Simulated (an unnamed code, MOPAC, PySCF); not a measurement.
# Bulk modulus of diamond: levels of theory against measurement

Reference value: 455 GPa (measured, 0 K value with the zero-point phonon effect removed; as tabulated in Mejia-Rodriguez and Trickey (2018), arXiv:1807.09216).

Q: What do PM7 semi-empirical Hartree-Fock (MOPAC), LDA, PBE, r²SCANh, Hartree–Fock, MP2 give, and how far is each from the reference?

A: 
```json
[
 {"level (code)": "PM7 semi-empirical Hartree-Fock (MOPAC)", "value (GPa)": "715", "cell (Å³/atom)": "5.67", "error (%)": "+57"},
 {"level (code)": "LDA (unnamed code)", "value (GPa)": "468", "cell (Å³/atom)": "5.51", "error (%)": "+2.9"},
 {"level (code)": "PBE (unnamed code)", "value (GPa)": "433", "cell (Å³/atom)": "5.70", "error (%)": "-4.8"},
 {"level (code)": "r²SCANh (unnamed code)", "value (GPa)": "462", "cell (Å³/atom)": "5.60", "error (%)": "+1.5"},
 {"level (code)": "Hartree–Fock (unnamed code)", "value (GPa)": "497", "cell (Å³/atom)": "5.60", "error (%)": "+9.2"},
 {"level (code)": "MP2 (PySCF)", "value (GPa)": "471 ± 10", "cell (Å³/atom)": "5.52", "error (%)": "+3.5"}
]
```

Once the reference is moved by up to 1.7 % (a margin picked here for doubts on the reference and the settings) and values within 1.7 % count as equal, the nearest can be r²SCANh (+1.5 %), LDA (+2.9 %), MP2 (+3.5 %, given its bar of ± 10 GPa) or PBE (-4.8 %). Farthest off among them: PM7 semi-empirical Hartree-Fock (MOPAC) (+57 %). Within 15 %: LDA, PBE, r²SCANh, Hartree–Fock, MP2.

A ± on a computed value is a rough bar: the spread of its extrapolation, a floor set from checks against published values, or a statistical error. PM7 semi-empirical Hartree-Fock (MOPAC): the method was fitted mainly to molecules. PM7 semi-empirical Hartree-Fock (MOPAC): the run uses a supercell at the zone centre in place of a k mesh. Each level is taken at its own relaxed cell. Cutoffs and k meshes differ between the levels. The unnamed code's density-functional and Hartree–Fock values are scalar-relativistic unless marked +SOC, with PAW data made under PBE.

Differences are worked out from the printed values.

The unnamed code is an electronic-structure program.
